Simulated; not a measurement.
# BSiO (doublet): one geometry, many settings at a displaced geometry (v2)

Aim: run BSiO (doublet) at one geometry under a spread of methods and options, and see what each costs and gives.

The runs use an electronic-structure code, Gaussian basis; the settings change from run to run.

29 further runs of the same task are left out: 6 for a known fault of the program, 8 that didn't finish, 15 set aside as unsound or not needed.

### Step 1. The system

The geometry is a PBE0/def2-TZVP stationary point (not a proven minimum) with its atoms shifted at random (size 0.100 Å).

3 atoms, charge 0, spin multiplicity 2.

Atoms are counted from 1 here; the program's logs count them from 0.

Bond lengths: B1–O2 1.314 Å, O2–Si3 1.674 Å. Angles: B1–O2–Si3 170.1°.

As a file:

```xyz
3
charge 0, multiplicity 2
B     0.08438    0.00522   -1.42640
O    -0.08050    0.01360   -0.12261
Si   -0.00388   -0.01883    1.54901
```

### Step 2. CASSCF(1,5)/cc-pVDZ

File in.yaml:

```yaml
crystal:
  periodic: [false, false, false]
  atoms:
    - {symbol: B, position_ang: [0.084376, 0.005225, -1.426402]}
    - {symbol: O, position_ang: [-0.080498, 0.013599, -0.122609]}
    - {symbol: Si, position_ang: [-0.003878, -0.018825, 1.549011]}
basis:
  gaussian: {orbitals: cc-pVDZ}
magnetization: {spin_polarized: false, initial_magnetization: 1}
correlation: {active_space: {window: {electrons: 1, orbitals: 5}}}
```

Run with:

```
$ dft run in.yaml --threads 1 --pin off --events-out ev --progress --plain --max-ram 2393MiB
```

Log:

```text
Functional definition: HF
  name "HF"
  cite "Fock, Z. Phys. 61, 126 (1930) doi:10.1007/BF01340294"
  parent pbe
  exchange = exact_x
  correlation = 0
445 factors; integrals over basis functions are off by at most 7.2e-4 eV
mean field evaluation 1: about -10567.8725 eV, gradient 3.0e1 eV
mean field evaluation 2: about -10567.9240 eV, gradient 3.0e1 eV
mean field evaluation 4: about -10569.8394 eV, gradient 2.3e0 eV
mean field evaluation 8: about -10569.8717 eV, gradient 1.1e-1 eV
mean field evaluation 16: about -10569.8718 eV, gradient 1.9e-1 eV
mean field evaluation 32: about -10569.8741 eV, gradient 4.0e-5 eV
mean field evaluation 64: about -10569.8740 eV, gradient 8.0e-2 eV
mean field -10569.87407382 eV, -388.4357076949 hartree, gradient 1.8e-6 eV, S^2 0.750000; 6 other end points of the search recorded, 0 dependent functions left out
reference -10569.87407382 eV, -388.4357076949 hartree; 14, 13 occupied and 32, 33 virtual orbitals, 445 factors
state -10569.87407382 eV, -388.4357076949 hartree
Total energy: -10569.87407382 eV, -388.4357076949 hartree
```

It took 3.3 s on 1 thread of Arm Neoverse V2, shared host.

From the report: 5 determinants; active occupations 1.00, 0.00, 0.00, 0.00, 0.00. With so small a space the active step adds no correlation: the energy is the mean field's.

### Step 3. CCSD on UHF/6-31G*

File in.yaml:

```yaml
crystal:
  periodic: [false, false, false]
  atoms:
    - {symbol: B, position_ang: [0.084376, 0.005225, -1.426402]}
    - {symbol: O, position_ang: [-0.080498, 0.013599, -0.122609]}
    - {symbol: Si, position_ang: [-0.003878, -0.018825, 1.549011]}
basis:
  gaussian: {orbitals: "6-31G*"}
magnetization: {spin_polarized: true, initial_magnetization: 1}
correlation: {method: ccsd, electrons: valence}
```

Launched as before.

Log, shortened:

```text
Functional definition: HF
  name "HF"
  cite "Fock, Z. Phys. 61, 126 (1930) doi:10.1007/BF01340294"
  parent pbe
[...]
433 factors; integrals over basis functions are off by at most 1.1e-3 eV
[...]
mean field -10569.39706212 eV, -388.4181778383 hartree, gradient 2.5e-10 eV, S^2 0.764567; 16 other end points of the search recorded, 0 dependent functions left out
determinant -10569.39706212 eV, -388.4181778383 hartree, with singles and doubles -10578.04999560 eV, -388.7361672784 hartree
determinant -10569.39444855 eV, -388.4180817914 hartree, with singles and doubles -10578.04910870 eV, -388.7361346854 hartree
determinant -10567.11164077 eV, -388.3341901527 hartree, with singles and doubles -10575.07255449 eV, -388.6267483358 hartree
determinant -10567.10593603 eV, -388.3339805075 hartree, with singles and doubles -10575.06062437 eV, -388.6263099122 hartree
determinant -10566.95180570 eV, -388.3283163221 hartree, with singles and doubles -10574.78840347 eV, -388.6163059786 hartree
determinant -10566.94278967 eV, -388.3279849891 hartree, with singles and doubles -10574.78961327 eV, -388.6163504377 hartree
determinant -10566.32704799 eV, -388.3053568999 hartree, with singles and doubles -10574.74392815 eV, -388.6146715406 hartree
determinant -10569.39706212 eV, -388.4181778383 hartree, with singles and doubles -10578.04994827 eV, -388.7361655392 hartree
determinant -10569.39444855 eV, -388.4180817914 hartree, with singles and doubles -10578.04905895 eV, -388.7361328572 hartree
7 core orbitals not correlated: weight in the atoms' cores, before any rotation towards them, 1.000 or more for the frozen orbitals, at most 0.000 for the correlated occupied ones
reference -10569.39706212 eV, -388.4181778383 hartree; 7, 6 occupied and 35, 36 virtual orbitals, 433 factors
second order -7.88658671 eV of doubles, -0.00000000 eV of singles
cycle   1  -8.65288213 eV  change    4.0e-6 eV  update   3.7e-6
Total energy: -10578.04994425 eV, -388.7361653914 hartree
```

Run time: 6.5 s. Hardware: 1 thread of Arm Neoverse V2, shared host.

From the report: ⟨S²⟩ of the determinant 0.765 (pure doublet: 0.75); correlation -8.6529 eV; T1 0.021; largest double amplitude 0.11.

### Step 4. MRCISD+Q(3,5)/STO-3G

File in.yaml:

```yaml
crystal:
  periodic: [false, false, false]
  atoms:
    - {symbol: B, position_ang: [0.084376, 0.005225, -1.426402]}
    - {symbol: O, position_ang: [-0.080498, 0.013599, -0.122609]}
    - {symbol: Si, position_ang: [-0.003878, -0.018825, 1.549011]}
basis:
  gaussian: {orbitals: STO-3G, fitting: {mean_field: def2-universal-jkfit}}
magnetization: {spin_polarized: false, initial_magnetization: 1}
correlation: {method: fic_mrcisd_q, electrons: outside_noble_gas, active_space: {window: {electrons: 3, orbitals: 5}}}
accuracy: high
```

Same command.

Log, shortened:

```text
Functional definition: HF
  name "HF"
  cite "Fock, Z. Phys. 61, 126 (1930) doi:10.1007/BF01340294"
  parent pbe
[...]
280 factors; integrals over basis functions are off by at most 7.5e-3 eV
[...]
mean field -10441.64252947 eV, -383.7232853586 hartree, gradient 9.0e-9 eV, S^2 0.750000; 6 other end points of the search recorded, 0 dependent functions left out
reference -10441.64252947 eV, -383.7232853586 hartree; 14, 13 occupied and 5, 6 virtual orbitals, 280 factors
state -10442.41420909 eV, -383.7516440615 hartree
contracted CI cycle   1: correlation 0.00000000 eV, 0.0000000000 hartree, residual 1.18e1 eV
contracted CI cycle   2: correlation -2.26188808 eV, -0.0831228537 hartree, residual 3.03e0 eV
contracted CI cycle   3: correlation -2.54092508 eV, -0.0933772743 hartree, residual 1.00e0 eV
[...]
contracted CI cycle   6: correlation -2.56879590 eV, -0.0944015080 hartree, residual 2.18e-2 eV
contracted CI cycle   7: correlation -2.56880793 eV, -0.0944019502 hartree, residual 6.50e-3 eV
contracted CI cycle   8: correlation -2.56880919 eV, -0.0944019966 hartree, residual 2.10e-3 eV
contracted CI cycle   9: correlation -2.56880933 eV, -0.0944020017 hartree, residual 8.07e-4 eV
contracted CI cycle  10: correlation -2.56880935 eV, -0.0944020024 hartree, residual 3.00e-4 eV
contracted CI cycle  11: correlation -2.56880935 eV, -0.0944020026 hartree, residual 1.20e-4 eV
contracted CI cycle  12: correlation -2.56880935 eV, -0.0944020026 hartree, residual 4.72e-5 eV
contracted CI cycle  13: correlation -2.56880935 eV, -0.0944020026 hartree, residual 1.73e-5 eV
contracted CI cycle  14: correlation -2.56880935 eV, -0.0944020026 hartree, residual 5.24e-6 eV
state -10442.41420909 eV, -383.7516440615 hartree; corrected -10445.15500864 eV, -383.8523665872 hartree
Total energy: -10445.15500864 eV, -383.8523665872 hartree
```

Run time: 1 s. Hardware: 1 thread of Arm Neoverse V2, shared host.

From the report: 26 determinants; active occupations 1.91, 1.00, 0.04, 0.04, 0.00.

### Step 5. CCSD on ROHF/cc-pVDZ

File in.yaml:

```yaml
crystal:
  periodic: [false, false, false]
  atoms:
    - {symbol: B, position_ang: [0.084376, 0.005225, -1.426402]}
    - {symbol: O, position_ang: [-0.080498, 0.013599, -0.122609]}
    - {symbol: Si, position_ang: [-0.003878, -0.018825, 1.549011]}
basis:
  gaussian: {orbitals: cc-pVDZ, point_charges: [{charge: 1.00, position_ang: [3.674, 0.373, 0.899]}]}
magnetization: {spin_polarized: false, initial_magnetization: 1}
correlation: {method: ccsd, electrons: outside_noble_gas}
accuracy: high
scf: {lower_state_search: off}
```

Launched as before.

Log, shortened:

```text
Functional definition: HF
  name "HF"
  cite "Fock, Z. Phys. 61, 126 (1930) doi:10.1007/BF01340294"
  parent pbe
[...]
908 factors; integrals over basis functions are off by at most 3.7e-9 eV
[...]
mean field -10570.01117317 eV, -388.4407460031 hartree, gradient 3.4e-8 eV, S^2 0.750000; 0 other end points of the search recorded, 0 dependent functions left out
7 core orbitals not correlated: weight in the atoms' cores, before any rotation towards them, 1.000 or more for the frozen orbitals, at most 0.000 for the correlated occupied ones
reference -10570.01117317 eV, -388.4407460031 hartree; 7, 6 occupied and 32, 33 virtual orbitals, 908 factors
second order -8.09808089 eV of doubles, -0.06303375 eV of singles
cycle   1  -8.47084461 eV  change   -3.1e-1 eV  update   1.0e-1
[...]
cycle  35  -8.97334228 eV  change  -5.2e-10 eV  update   1.2e-9
Total energy: -10578.98451545 eV, -388.7705102496 hartree
Checks for a lower state left out: stability, starts, cluster_reference, orbital_swaps, neighbouring_geometries, increment
```

Wall time 2.6 s (1 thread of Arm Neoverse V2, shared host).

From the report: correlation -8.9733 eV; T1 0.022; largest double amplitude 0.10.

### Step 6. NEVPT2(13,7)/cc-pVDZ

File in.yaml:

```yaml
crystal:
  periodic: [false, false, false]
  atoms:
    - {symbol: B, position_ang: [0.084376, 0.005225, -1.426402]}
    - {symbol: O, position_ang: [-0.080498, 0.013599, -0.122609]}
    - {symbol: Si, position_ang: [-0.003878, -0.018825, 1.549011]}
basis:
  gaussian: {orbitals: cc-pVDZ}
magnetization: {spin_polarized: false, initial_magnetization: 1}
hamiltonian: {pseudopotentials: {relativity: scalar}}
correlation: {method: sc_nevpt2, electrons: outside_noble_gas, active_space: {window: {electrons: 13, orbitals: 7}}}
```

The command is unchanged.

Log, shortened:

```text
Functional definition: HF
  name "HF"
  cite "Fock, Z. Phys. 61, 126 (1930) doi:10.1007/BF01340294"
  parent pbe
[...]
445 factors; integrals over basis functions are off by at most 7.2e-4 eV
[...]
mean field -10586.15211781 eV, -389.0339147777 hartree, gradient 2.4e-6 eV, S^2 0.750000; 9 other end points of the search recorded, 0 dependent functions left out
reference -10586.15211781 eV, -389.0339147777 hartree; 14, 13 occupied and 32, 33 virtual orbitals, 445 factors
state -10586.15211781 eV, -389.0339147777 hartree
state -10586.15211781 eV, -389.0339147777 hartree; corrected -10592.92187584 eV, -389.2826987967 hartree
Total energy: -10592.92187584 eV, -389.2826987967 hartree
Relativity: scalar
```

Wall time 2.1 s (1 thread of Arm Neoverse V2, shared host).

From the report: 6 determinants; active occupations 2.00, 2.00, 2.00, 2.00, 2.00, 2.00, 1.00.

### Step 7. MP2 on UHF/def2-SVP

File in.yaml:

```yaml
crystal:
  periodic: [false, false, false]
  atoms:
    - {symbol: B, position_ang: [0.084376, 0.005225, -1.426402]}
    - {symbol: O, position_ang: [-0.080498, 0.013599, -0.122609]}
    - {symbol: Si, position_ang: [-0.003878, -0.018825, 1.549011]}
basis:
  gaussian: {orbitals: def2-SVP}
magnetization: {spin_polarized: true, initial_magnetization: 1}
correlation: {method: mp2, electrons: outside_noble_gas}
output: {forces: true}
```

Launched as before.

Log, shortened:

```text
Functional definition: HF
  name "HF"
  cite "Fock, Z. Phys. 61, 126 (1930) doi:10.1007/BF01340294"
  parent pbe
[...]
440 factors; integrals over basis functions are off by at most 7.5e-4 eV
[...]
mean field -10565.18243217 eV, -388.2632930443 hartree, gradient 5.4e-10 eV, S^2 0.768107; 10 other end points of the search recorded, 0 dependent functions left out
7 core orbitals not correlated: weight in the atoms' cores, before any rotation towards them, 1.000 or more for the frozen orbitals, at most 0.000 for the correlated occupied ones
reference -10565.18243217 eV, -388.2632930443 hartree; 7, 6 occupied and 32, 33 virtual orbitals, 440 factors
second order -7.97868473 eV of doubles, -0.00000000 eV of singles
[...]
Total energy: -10573.16111690 eV, -388.5565043001 hartree
Atom 0 at     0.084376     0.005225    -1.426402 Å, force    -0.126851     0.011218     0.621986 eV/Å
Atom 1 at    -0.080498     0.013599    -0.122609 Å, force     0.107451     0.007267    -1.865367 eV/Å
Atom 2 at    -0.003878    -0.018825     1.549011 Å, force     0.019400    -0.018484     1.243381 eV/Å
Dipole moment:    -0.033525    -0.003584     0.687139 e Å
```

Run time: 1.7 s. Hardware: 1 thread of Arm Neoverse V2, shared host.

From the report: ⟨S²⟩ of the determinant 0.768 (pure doublet: 0.75).

### Step 8. MP2 on ROHF/cc-pVDZ

Edit in.yaml of step 7 so:

```diff
@@ -7,5 +7,7 @@
 basis:
-  gaussian: {orbitals: def2-SVP}
-magnetization: {spin_polarized: true, initial_magnetization: 1}
+  gaussian: {orbitals: cc-pVDZ, fitting: {mean_field: def2-universal-jkfit}, point_charges: [{charge: 1.00, position_ang: [5.048, -0.623, -0.231]}]}
+magnetization: {spin_polarized: false, initial_magnetization: 1}
 correlation: {method: mp2, electrons: outside_noble_gas}
+accuracy: high
+scf: {lower_state_search: off}
 output: {forces: true}
```

The command is unchanged.

Log, shortened:

```text
Functional definition: HF
  name "HF"
  cite "Fock, Z. Phys. 61, 126 (1930) doi:10.1007/BF01340294"
  parent pbe
[...]
280 factors; integrals over basis functions are off by at most 8.9e-2 eV
[...]
mean field -10569.93312888 eV, -388.4378779284 hartree, gradient 2.7e-8 eV, S^2 0.750000; 0 other end points of the search recorded, 0 dependent functions left out
7 core orbitals not correlated: weight in the atoms' cores, before any rotation towards them, 1.000 or more for the frozen orbitals, at most 0.000 for the correlated occupied ones
reference -10569.93312888 eV, -388.4378779284 hartree; 7, 6 occupied and 32, 33 virtual orbitals, 280 factors
second order -8.11323410 eV of doubles, -0.06477896 eV of singles
[...]
Total energy: -10578.11114194 eV, -388.7384143651 hartree
Atom 0 at     0.084376     0.005225    -1.426402 Å, force     0.105504    -0.012844     0.044914 eV/Å
Atom 1 at    -0.080498     0.013599    -0.122609 Å, force    -0.101325     0.038424    -1.978762 eV/Å
Atom 2 at    -0.003878    -0.018825     1.549011 Å, force     0.033781    -0.030779     1.979880 eV/Å
Dipole moment:    -0.212486     0.018843     0.669245 e Å
Checks for a lower state left out: starts, cluster_reference, orbital_swaps, neighbouring_geometries, increment
```

Wall time 0.33 s (1 thread of Arm Neoverse V2, shared host).

### Step 9. CCSD on UHF/def2-SVP

File in.yaml:

```yaml
crystal:
  periodic: [false, false, false]
  atoms:
    - {symbol: B, position_ang: [0.084376, 0.005225, -1.426402]}
    - {symbol: O, position_ang: [-0.080498, 0.013599, -0.122609]}
    - {symbol: Si, position_ang: [-0.003878, -0.018825, 1.549011]}
basis:
  gaussian: {orbitals: def2-SVP}
magnetization: {spin_polarized: true, initial_magnetization: 1}
correlation: {method: ccsd, electrons: all}
scf: {lower_state_search: off}
output: {forces: true}
```

The command is unchanged.

Log, shortened:

```text
Functional definition: HF
  name "HF"
  cite "Fock, Z. Phys. 61, 126 (1930) doi:10.1007/BF01340294"
  parent pbe
[...]
440 factors; integrals over basis functions are off by at most 7.5e-4 eV
[...]
mean field -10565.18243217 eV, -388.2632930443 hartree, gradient 5.4e-10 eV, S^2 0.768107; 1 other end points of the search recorded, 0 dependent functions left out
reference -10565.18243217 eV, -388.2632930443 hartree; 14, 13 occupied and 32, 33 virtual orbitals, 440 factors
second order -8.33073082 eV of doubles, -0.00000000 eV of singles
cycle   1  -8.61193574 eV  change   -2.8e-1 eV  update   1.0e-1
[...]
cycle   5  -9.11490002 eV  change   7.2e-10 eV  update   2.4e-9
[...]
Total energy: -10574.29733218 eV, -388.5982594416 hartree
Atom 0 at     0.084376     0.005225    -1.426402 Å, force    -0.135701     0.012145     0.653828 eV/Å
Atom 1 at    -0.080498     0.013599    -0.122609 Å, force     0.133350     0.000153    -1.607325 eV/Å
Atom 2 at    -0.003878    -0.018825     1.549011 Å, force     0.002351    -0.012298     0.953497 eV/Å
Dipole moment:    -0.028076    -0.003962     0.652117 e Å
Checks for a lower state left out: starts, cluster_reference, orbital_swaps, neighbouring_geometries, increment
```

It took 17 s on 1 thread of Arm Neoverse V2, shared host; peak memory 0.25 GiB.

From the report: ⟨S²⟩ of the determinant 0.768 (pure doublet: 0.75); correlation -9.1149 eV; T1 0.015; largest double amplitude 0.11.

### Step 10. The runs in one table

Where basis and cores are those of an earlier UCCSDT(Q)/cc-pVDZ run (-10579.1916 eV), and the state is the same kind, the miss against it is given.

| level | correlated | functions | energy (eV) | from UCCSDT(Q) (meV) | time |
| --- | --- | --- | --- | --- | --- |
| CASSCF(1,5)/cc-pVDZ |  | 46 | -10569.8741 | 9317.5 | 3.3 s |
| CCSD on UHF/6-31G* | valence | 49 | -10578.0499 |  | 6.5 s |
| MRCISD+Q(3,5)/STO-3G | outside noble gas | 19 | -10445.1550 |  | 1 s |
| CCSD on ROHF/cc-pVDZ (beside a point charge) | outside noble gas | 46 | -10578.9845 |  | 2.6 s |
| NEVPT2(13,7)/cc-pVDZ (relativity set) | outside noble gas | 46 | -10592.9219 |  | 2.1 s |
| MP2 on UHF/def2-SVP | outside noble gas | 46 | -10573.1611 |  | 1.7 s |
| MP2 on ROHF/cc-pVDZ (beside a point charge) | outside noble gas | 46 | -10578.1111 |  | 0.33 s |
| CCSD on UHF/def2-SVP | all | 46 | -10574.2973 |  | 17 s |

### Step 11. Results

| quantity | value |
| --- | --- |
| runs | 8 |
| quickest | MP2 on ROHF/cc-pVDZ (beside a point charge), 0.33 s |
| slowest | CCSD on UHF/def2-SVP, 17 s |

**Reading.** Total energies in different bases, with other cores or another treatment of relativity can't be set against each other. CCSD on UHF/def2-SVP took 50 times as long as MP2 on ROHF/cc-pVDZ (beside a point charge); the jobs differ in more than the method. Hartree-Fock, CASSCF and CASCI lack dynamic correlation by design.
